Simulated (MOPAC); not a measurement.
# C4H8Cl2 (1,3-dichlorobutane) at PM6-ORG

What is the adiabatic ionisation energy of C4H8Cl2 (1,3-dichlorobutane) at PM6-ORG? 

Program for the calculation: MOPAC 23.2.5.

2 further runs of the same task are left out: 2 set aside as unsound or not needed.

**Experimental background.**

From CRC Handbook of Chemistry and Physics, for the gas at 298.15 K: heat of formation -46.6 kcal/mol.

The results are compared with them further down.

### 1 The molecule

The species is C4H8Cl2 (14 atoms), meant as a singlet with charge 0. SMILES: `CC(Cl)CCCl`. All atoms were displaced at random from a relaxed shape. The run starts from this shape.

Bond lengths: C1–C2 1.535 Å, C2–Cl3 1.765 Å, C2–C4 1.518 Å, C4–C5 1.549 Å, C5–Cl6 1.782 Å, C1–H7 1.075 Å, C1–H8 1.056 Å, C1–H9 1.107 Å, C2–H10 1.114 Å, C4–H11 1.092 Å, C4–H12 1.084 Å, C5–H13 1.101 Å, C5–H14 1.081 Å. Some angles: C1–C2–Cl3 108.9°, C1–C2–C4 111.8°, Cl3–C2–C4 108.8°, C2–C4–C5 111.7°, C4–C5–Cl6 109.7°, C1–C2–H10 110.4°, Cl3–C2–H10 106.6°, C4–C2–H10 110.2°, C2–C1–H7 110.0°, C2–C1–H8 110.1°.

### 2 A structure relaxation at PM6-ORG

Input file run.mop:

```
singlet cycles=300 gnorm=0.02 disp gradients bonds pm6-org aux(precision=9) threads=1
C4H8Cl2 charge 0
CC(Cl)CCCl
C     -1.543042    -1.187152     0.440526
C     -0.132195    -0.784470    -0.011698
Cl     1.049302    -1.546250     1.055502
C      0.066140     0.719408     0.033175
C      1.451242     1.132664    -0.524661
Cl     1.598304     2.908321    -0.509273
H     -1.641716    -2.257913     0.429559
H     -1.733590    -0.816040     1.410119
H     -2.267261    -0.750765    -0.273809
H      0.070665    -1.168486    -1.037359
H     -0.695215     1.192044    -0.591150
H     -0.029279     1.080068     1.050965
H      2.247264     0.725145     0.117301
H      1.581333     0.795203    -1.543029
```

Command:

```
$ mopac run.mop
```

run.out:

```text
MOPAC v23.2.5
PM6-ORG CALCULATION RESULTS
[...]
 *  GNORM      - EXIT WHEN GRADIENT NORM DROPS BELOW 0.020
[...]
           Empirical Formula: C4 H8 Cl2  =    14 atoms
      MOLECULAR POINT GROUP   :   C1
[...]
 CYCLE:     1 TIME:   0.008 TIME LEFT:  2.00D  GRAD.:    76.194 HEAT: -43.67839
[...]
 CYCLE:    81 TIME:   0.000 TIME LEFT:  2.00D  GRAD.:     0.019 HEAT: -46.83739
[...]
     SCF FIELD WAS ACHIEVED
[...]
                              SUM =        -46.83739 KCAL/MOL = FINAL HEAT OF FORMATION
          TOTAL ENERGY            =      -1136.27028 EV
          ELECTRONIC ENERGY       =      -4425.92547 EV
          CORE-CORE REPULSION     =       3289.65519 EV
          COSMO AREA              =        152.82 SQUARE ANGSTROMS
          COSMO VOLUME            =        147.94 CUBIC ANGSTROMS
          GRADIENT NORM           =          0.01916          =       0.00512 PER ATOM
          IONIZATION POTENTIAL    =         10.894460 EV
          HOMO LUMO ENERGIES (EV) =        -10.894  0.361
          NO. OF FILLED LEVELS    =         19
          MOLECULAR WEIGHT        =        127.0132         POINT GROUP:  C1
[...]
              NET ATOMIC CHARGES AND DIPOLE CONTRIBUTIONS
  ATOM NO.   TYPE          CHARGE      No. of ELECS.   s-Pop       p-Pop       d-Pop
    1          C          -0.188713        4.1887     0.98459     3.20413
    2          C           0.128012        3.8720     1.04700     2.82499
    3         Cl          -0.248973        7.2490     1.97268     5.26668     0.00961
    4          C          -0.147348        4.1473     1.01091     3.13644
    5          C           0.043506        3.9565     1.02911     2.92738
    6         Cl          -0.216807        7.2168     1.97086     5.23727     0.00868
    7          H           0.078309        0.9217     0.92169
    8          H           0.077949        0.9221     0.92205
    9          H           0.070483        0.9295     0.92952
   10          H           0.068611        0.9314     0.93139
   11          H           0.086167        0.9138     0.91383
   12          H           0.090919        0.9091     0.90908
[...]
 DIPOLE           X         Y         Z       TOTAL
 POINT-CHG.    -2.183    -1.033    -1.062     2.638
 HYBRID        -0.161    -0.102    -0.085     0.209
 SUM           -2.344    -1.135    -1.147     2.846
[...]
 * JOB ENDED NORMALLY *
[...]
```

Run time: 0.28 s. Hardware: 1 thread of Intel Xeon 6975P-C (Granite Rapids), shared host.

Step by step:

| step | energy from the first frame kept (eV) | largest force (eV/Å) |
| --- | --- | --- |
| 0 | 0.0000 | 1.6912 |
| 4 | -0.1187 | 0.7247 |
| 8 | -0.1330 | 0.1534 |
| 12 | -0.1349 | 0.0424 |
| 16 | -0.1353 | 0.0228 |
| 20 | -0.1356 | 0.0205 |
| 24 | -0.1359 | 0.0186 |
| 28 | -0.1364 | 0.0227 |
| 32 | -0.1368 | 0.0079 |
| 36 | -0.1368 | 0.0174 |
| 40 | -0.1369 | 0.0056 |
| 44 | -0.1369 | 0.0107 |
| 48 | -0.1370 | 0.0048 |
| 52 | -0.1370 | 0.0025 |
| 56 | -0.1370 | 0.0021 |
| 60 | -0.1370 | 0.0361 |
| 64 | -0.1370 | 0.0016 |
| 68 | -0.1370 | 0.0018 |
| 72 | -0.1370 | 0.0016 |
| 76 | -0.1370 | 0.0006 |
| 80 | -0.1370 | 0.0004 |

After the run. Bond lengths: C1–C2 1.518 Å, C2–Cl3 1.828 Å, C2–C4 1.526 Å, C4–C5 1.525 Å, C5–Cl6 1.807 Å, C1–H7 1.098 Å, C1–H8 1.098 Å, C1–H9 1.098 Å, C2–H10 1.105 Å, C4–H11 1.108 Å, C4–H12 1.108 Å, C5–H13 1.101 Å, C5–H14 1.100 Å. Some angles: C1–C2–Cl3 107.4°, C1–C2–C4 113.1°, Cl3–C2–C4 107.7°, C2–C4–C5 111.5°, C4–C5–Cl6 108.0°, C1–C2–H10 111.7°, Cl3–C2–H10 103.8°, C4–C2–H10 112.5°, C2–C1–H7 111.7°, C2–C1–H8 112.7°.

### 3 The doublet cation: a geometry optimisation at PM6-ORG

Input file run.mop:

```
DOUBLET DISP GNORM=0.05 UHF CHARGE=1 CYCLES=300 PM6-ORG AUX(PRECISION=6) THREADS=1
optimise of C4H8Cl2

C     -1.538805 +1    -1.173483 +1     0.432305 +1
C     -0.157416 +1    -0.763376 +1    -0.046360 +1
Cl     1.062890 +1    -1.591534 +1     1.034059 +1
C      0.085372 +1     0.740682 +1     0.045471 +1
C      1.478168 +1     1.112984 +1    -0.450733 +1
Cl     1.565844 +1     2.914081 +1    -0.572011 +1
H     -1.671133 +1    -2.262623 +1     0.403959 +1
H     -1.744739 +1    -0.847711 +1     1.460760 +1
H     -2.316294 +1    -0.740549 +1    -0.210893 +1
H      0.063562 +1    -1.166564 +1    -1.050908 +1
H     -0.688052 +1     1.258247 +1    -0.556648 +1
H     -0.062431 +1     1.103270 +1     1.081624 +1
H      2.281261 +1     0.826634 +1     0.246269 +1
H      1.695052 +1     0.737457 +1    -1.461921 +1
```

Command:

```
$ mopac run.mop
```

run.out:

```text
MOPAC v23.2.5
PM6-ORG CALCULATION RESULTS
[...]
 *  GNORM      - EXIT WHEN GRADIENT NORM DROPS BELOW 0.050
[...]
           Empirical Formula: C4 H8 Cl2  =    14 atoms
      MOLECULAR POINT GROUP   :   C1
[...]
 CYCLE:     1 TIME:   0.047 TIME LEFT:  2.00D  GRAD.:    30.073 HEAT:  199.1154
[...]
 CYCLE:   111 TIME:   0.004 TIME LEFT:  2.00D  GRAD.:     0.420 HEAT:  188.2911
[...]
     SCF FIELD WAS ACHIEVED
[...]
                              SUM =        188.29111 KCAL/MOL = FINAL HEAT OF FORMATION
          TOTAL ENERGY            =      -1125.88932 EV
          ELECTRONIC ENERGY       =      -4485.98666 EV
          CORE-CORE REPULSION     =       3360.09734 EV
          COSMO AREA              =        148.51 SQUARE ANGSTROMS
          COSMO VOLUME            =        143.25 CUBIC ANGSTROMS
          GRADIENT NORM           =          0.42049          =       0.11238 PER ATOM
          IONIZATION POTENTIAL    =         15.678328 EV
          ALPHA SOMO LUMO (EV)    =        -15.884 -5.522
          BETA  SOMO LUMO (EV)    =        -15.678 -8.668
          NO. OF ALPHA ELECTRONS  =         19
          NO. OF BETA  ELECTRONS  =         18
          MOLECULAR WEIGHT        =        127.0132         POINT GROUP:  C1
[...]
              NET ATOMIC CHARGES AND DIPOLE CONTRIBUTIONS
  ATOM NO.   TYPE          CHARGE      No. of ELECS.   s-Pop       p-Pop       d-Pop
    1          C          -0.217101        4.2171     0.98495     3.23215
    2          C           0.182851        3.8171     1.08399     2.73315
    3         Cl           0.082804        6.9172     1.96999     4.93463     0.01258
    4          C          -0.177508        4.1775     1.01673     3.16078
    5          C          -0.029758        4.0298     1.07489     2.95487
    6         Cl           0.167634        6.8324     1.96839     4.85323     0.01075
    7          H           0.112169        0.8878     0.88783
    8          H           0.103204        0.8968     0.89680
    9          H           0.119355        0.8806     0.88065
   10          H           0.097050        0.9030     0.90295
   11          H           0.129758        0.8702     0.87024
   12          H           0.122663        0.8773     0.87734
[...]
 DIPOLE           X         Y         Z       TOTAL
 POINT-CHG.    -1.647    -0.936    -1.541     2.442
 HYBRID         0.146    -0.082    -0.182     0.247
 SUM           -1.501    -1.018    -1.723     2.502
[...]
                    (S**2)  =    0.763799
[...]
 * JOB ENDED NORMALLY *
[...]
```

Wall time 0.74 s (1 thread of Intel Xeon 6975P-C (Granite Rapids), shared host).

Step by step:

```
step  energy from the first frame kept (eV)  largest force (eV/Å)
   0                                 0.0000                0.8295
   5                                -0.0328                0.1970
  10                                -0.0424                0.1608
  15                                -0.0571                0.1194
  20                                -0.0882                0.1335
  25                                -0.2565                0.5298
  30                                -0.3828                0.1875
  35                                -0.4184                0.1616
  40                                -0.4426                0.1664
  45                                -0.4587                0.0670
  50                                -0.4659                0.0552
  55                                -0.4685                0.0421
  60                                -0.4692                0.0147
  65                                -0.4693                0.0044
  70                                -0.4694                0.0029
  75                                -0.4694                0.0033
  80                                -0.4694                0.0027
  85                                -0.4694                0.0030
  90                                -0.4694                0.0026
  95                                -0.4692                0.0421
 100                                -0.4691                0.1241
 105                                -0.4694                0.0036
 110                                -0.4694                0.0088
```

After the run. Bond lengths: C1–C2 1.497 Å, C2–Cl3 1.927 Å, C2–C4 1.524 Å, C4–C5 1.523 Å, C5–Cl6 1.688 Å, C1–H7 1.102 Å, C1–H8 1.102 Å, C1–H9 1.105 Å, C2–H10 1.105 Å, C4–H11 1.113 Å, C4–H12 1.112 Å, C5–H13 1.266 Å, C5–H14 1.109 Å. Some angles: C1–C2–Cl3 106.9°, C1–C2–C4 116.9°, Cl3–C2–C4 100.6°, C2–C4–C5 110.1°, C4–C5–Cl6 115.0°, C1–C2–H10 114.1°, Cl3–C2–H10 101.1°, C4–C2–H10 114.5°, C2–C1–H7 112.7°, C2–C1–H8 114.0°.

### 4 Outcome

Level: PM6-ORG.

| quantity | value |
| --- | --- |
| run 1, PM6-ORG: total energy at the end | -41.75716 Eh |
| run 1, PM6-ORG: dipole moment | 2.85 D |
| run 1, PM6-ORG: HOMO energy | -10.89 eV |
| run 1, PM6-ORG: LUMO energy | 0.36 eV |
| run 1, PM6-ORG: HOMO–LUMO gap | 11.26 eV |
| run 1, PM6-ORG: dispersion energy | -112.57 kJ/mol |
| run 1, PM6-ORG: heat of formation | -46.8 kcal/mol |
| doublet cation: total energy at the end | -41.37567 Eh |
| doublet cation: HOMO energy (over α and β) | -15.68 eV |
| doublet cation: LUMO energy (over α and β) | -8.67 eV |
| doublet cation: dispersion energy | -129.38 kJ/mol |
| doublet cation: heat of formation | 188.3 kcal/mol |
| doublet cation: ⟨S²⟩ | 0.764 |
| adiabatic ionisation energy (to the doublet cation, no zero-point term) | 10.196 eV |

**Reading.** The adiabatic ionisation energy (to the doublet cation, no zero-point term) is 10.20 eV (235 kcal/mol). The optimisation (run 1, PM6-ORG) took 80 steps and changed the energy by -0.137 eV. The measured heat of formation at 298 K is -46.6 kcal/mol (CRC Handbook of Chemistry and Physics); the method is off by -0.2 kcal/mol. The optimisation (doublet cation) took 110 steps and changed the energy by -0.469 eV.
